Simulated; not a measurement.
Question: MgS (rock salt, space group No. 225) is relaxed with DFT-PBEsol with PAW potentials. What lattice parameters of the conventional cell result?

Answer: a = 5.182 Å.

Question: Is it a metal or does it have a gap at this level?

Answer: A gap of 2.73 eV, indirect.

Measured, for comparison: a (Å) 5.188 [static lattice; 0 K; as given in Tamar Goldzak, Xiao Wang, Hong-Zhou Ye et al., The Journal of Chemical Physics (2022), arXiv:2208.04865] against 5.182. The calculation is for a static lattice.

Space group Fm-3m (rock salt). The cell was relaxed with PBEsol under the symmetry of its start; phonons on a q-mesh show no instability.

Potentials: the later of the program's two PAW sets.
